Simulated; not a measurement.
**N⁴⁺ in [He] 2s1: an all-electron calculation**

Wanted: eigenvalues, radial structure and energy terms of the nitrogen ion N4+.

Program: a radial shooting solver on a logarithmic mesh, Libxc functionals. Level of theory: Dirac Kohn-Sham, BLYP, spin-unpolarised, spherical densities, point nucleus. These are calculated values, not measurements, unless marked.

## Step 1: What is computed

| Property | Result |
| --- | --- |
| element | nitrogen (Z = 7) |
| charge | +4 |
| electrons | 3 |
| configuration | [He] 2s1 |

Outer shells as boxes (Hund's rule):

N⁴⁺
```
[He] core
2s [↑ ]
```

## Step 2: The calculation

Input:

```text
Z 7
configuration [He] 2s1
relativity Dirac
functional b88,lyp
spin unpolarised
j_filling energy
nucleus point
c 137.035999084
```

On the command line:

```sh
python run_ks.py task.json out
```

This one command runs every case of the session in turn.

Q: Predict the outcome of this run.

As calculated:

```
                        quantity                   value
                    total energy       -48.36597 hartree
exchange-correlation share of it                  9.67 %
                            −T/E                  0.9997
          highest occupied level       2s1/2, -87.623 eV
    most extended occupied level  2s1/2, <r> = 1.05 bohr
 radius at density 0.001 e/bohr³               2.16 bohr
    maxima of the radial density                       2
         ionisation energy, NIST        97.890 (exp.) eV
```

**Reading.** 2 principal shells are occupied and 2 maxima appear in the radial density. Minus the highest eigenvalue, 87.623 eV, is 90 % of the tabulated ionisation energy (97.890 eV); the potential of a semilocal functional falls off too fast, so its top eigenvalue is too shallow. Spin polarisation and multiplet splitting are left out.

**Sources of the measured values.**

From NIST: ionisation energy of N⁴⁺ 97.8901 eV.

Time and hardware: the run behind this needed 0.04 s of wall time on one thread (processor not recorded).
